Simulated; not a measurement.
ZrRu (CsCl type, Pm-3m), DFT-r²SCAN with PAW potentials, all energies at zero smearing, with the estimated change up to a 700 eV cutoff added, with one set of potentials and settings (totals compare only within such a set). Cell of 2 atoms (1 Zr, 1 Ru): -10087.189 eV.

```tsv
element	reference phase	E (eV/atom)
Zr	P6_3/mmc, 2 atoms in the cell	-4195.0260
Ru	P6_3/mmc, 2 atoms in the cell	-5890.7039
```

Formation energy per atom, worked out: (-10087.189 − 1×(-4195.0260) − 1×(-5890.7039))/2 = -0.729 eV/atom (-70 kJ per mol of atoms), at 0 K, without zero-point energy or fitted corrections.

Measured, for comparison: ΔH_f (eV/atom) -0.71 [room temperature; 298 K; as given in Amanda Wang, Ryan Kingsbury, Matthew McDermott et al., Scientific Reports (2021), doi:10.1038/s41598-021-94550-5] against -0.73. The calculation is for a static lattice.

The workflow started from a Materials Project entry (that database holds measured and hypothetical structures alike); the Crystallography Open Database files this formula in space group No. 221, but the cells were not matched. Its standing as an ambient phase is unchecked. The cell was relaxed with r²SCAN under the symmetry of its start; whether a distortion lowers the energy is not shown. The run is not spin-polarised. The references are the lowest solids computed at this level, not always the standard phases.

Potentials: the later of the program's two PAW sets.
